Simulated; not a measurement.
**Question.** InAs (zinc blende, F-43m) is relaxed with PBE in a plane-wave PAW code. What lattice parameters of the conventional cell result?

**Answer.** a = 6.186 Å.

**Question.** Is it a metal or does it have a gap at this level?

**Answer.** No gap at this level.

Measured, for comparison: gap (eV) 0.44 [E0, Γ; static lattice; as given in arXiv:2302.06325] against 0.00; a (Å) 6.047 [static lattice; 0 K; as given in Daniel Mejia-Rodriguez, S. B. Trickey, Physical review. B. (2018), arXiv:1807.09216] against 6.186. The calculation is for a static lattice.

The cell was relaxed with PBE under the symmetry of its start; phonons on a q-mesh show no instability. Spin–orbit coupling is left out wherever it is not named.

Potentials: the later of the program's two PAW sets.
